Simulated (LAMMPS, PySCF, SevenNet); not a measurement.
## Rock-salt LiF, bulk modulus B0

Reference value: 76.3 GPa (measured, 0 K value with the zero-point phonon effect removed; as tabulated in Mejia-Rodriguez and Trickey (2018), arXiv:1807.09216).

```csv
level (code),value (GPa),cell (Å³/atom)
"ionic model joung2008 (rigid ions, set for SPC/E water, LAMMPS)",126,9.84
SevenNet-l3i5,59.3,8.52
PBE (PySCF),___,8.40
PBE0 (PySCF),73.9 ± 2,8.05
Hartree–Fock (PySCF),___,7.89
MP2 (PySCF),67.7 ± 3,8.20
CCSD (PySCF),73.0 ± 3,8.03
```

What belongs in the gaps?


- PBE (PySCF), value (GPa): 66.4 ± 2
- Hartree–Fock (PySCF), value (GPa): 79.3 ± 2

Errors against the reference: ionic model joung2008 +65 %, SevenNet-l3i5 -22 %, PBE -13.0 %, PBE0 -3.1 %, Hartree–Fock +3.9 %, MP2 -11.3 %, CCSD -4.3 %.

Once the reference is moved by up to 1.7 % (a margin picked here for doubts on the reference and the settings) and values within 1.7 % count as equal, the nearest can be PBE0 (-3.1 %), Hartree–Fock (+3.9 %) or CCSD (-4.3 %). Farthest off among them: ionic model joung2008 (+65 %). Within 15 %: PBE, PBE0, Hartree–Fock, MP2, CCSD.

A ± on a computed value is a rough bar: the spread of its extrapolation, a floor set from checks against published values, or a statistical error. Each level is taken at its own relaxed cell.

Empirical potentials (ionic model joung2008) are fitted to chosen data: where that held the value shown, agreement is built in, and what lay outside the fit can be far off. Machine-learned potentials (SevenNet-l3i5) are trained on DFT data: a solid inside that data is no test of them.

Differences are worked out from the printed values.
